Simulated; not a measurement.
Data:

Ge:
```yaml
crystal:
  lattice:
    - [0.00000, 2.84993, 2.84993]
    - [2.84993, 0.00000, 2.84993]
    - [2.84993, 2.84993, 0.00000]
  atoms:
    - { symbol: Ge, position: [0.50000, 0.50000, 0.50000] }
    - { symbol: Ge, position: [0.75000, 0.75000, 0.75000] }
```

This is the PBE+D3(BJ)-relaxed structure.

Q: All from PBE+D3(BJ) in a plane-wave PAW code, unless another level is named. Give the electronic character.

A: no gap, with almost no states at the Fermi level (zero-gap or semimetallic).

Q: What about the HSE06 gap on the PBE+D3(BJ) cell?

A: 0.64 eV (a hybrid on a coarse mesh can open a false gap in a semimetal).

Space group Fd-3m (diamond). The cell was relaxed with PBE+D3(BJ) under the symmetry of its start. The measured gap is 0.79 eV (static lattice; measured zero-point renormalisation of 52 meV added back; as given in Anna Miglio, Véronique Brousseau-Couture, Emile Godbout et al., npj Computational Materials (2020), arXiv:2011.12765), which this level misses. Spin–orbit coupling is left out wherever it is not named.

Potentials: the later of the program's two PAW sets.
